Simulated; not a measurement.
PbCl2 (Pnma): measured values beside static-lattice DFT from the program (plane waves, PAW), each functional on its own relaxed cell.

Basis and source of the measured values:
- gap: temperature not stated; as given in arXiv:1606.03425
- ΔH_f: room temperature; 298 K; as given in Amanda Wang, Ryan Kingsbury, Matthew McDermott et al., Scientific Reports (2021), doi:10.1038/s41598-021-94550-5

```tsv
quantity	measured	PBE
gap (eV)	4.86	(withheld)
ΔH_f (eV/atom)	-1.24	(withheld)
```

Q: Complete the blanks.

A: 
- gap (eV), PBE: 3.75
- ΔH_f (eV/atom), PBE: -1.16

Where the basis is not the static lattice, differences also hold thermal and zero-point effects, which the calculations leave out.

Standing as an ambient phase not checked: PbCl2, Pnma (Pb on 4c, Cl on 4c, Cl on 4c). The cell was relaxed under the symmetry of its start. Spin–orbit coupling is left out wherever it is not named.

Potentials: the later of the program's two PAW sets.

The program is a plane-wave DFT code.

Formation energies count from the lowest solids of the elements computed at the same level, not from gases.
